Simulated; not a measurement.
With the unnamed program at the PBE level (PAW), Ti₂Ga in the hexagonal phase (P6_3/mmc; Ti on 2d, Ti on 2a, Ga on 2c) relaxes to a = 4.530 Å, c = 5.470 Å. Its formation energy from the elements is -0.40 eV/atom, with no fitted shifts.

Electronic character: metallic (no gap).

An equation-of-state fit gives a bulk modulus of 1190 kbar.

Measured, for comparison: ΔH_f (eV/atom) -0.40 [room temperature; 298 K; as given in Amanda Wang, Ryan Kingsbury, Matthew McDermott et al., Scientific Reports (2021), doi:10.1038/s41598-021-94550-5] against -0.40. The calculation is for a static lattice.

The workflow started from an entry of the Crystallography Open Database (COD). Its standing as an ambient phase is unchecked. The cell was relaxed with PBE under the symmetry of its start; whether a distortion lowers the energy is not shown. The run is not spin-polarised. Axis ratios of metals converge slowly with the k-mesh, so a and c are less sure than the volume. The references are the lowest solids computed at this level, not always the standard phases. Spin–orbit coupling is left out wherever it is not named.

Potentials: the later of the program's two PAW sets.
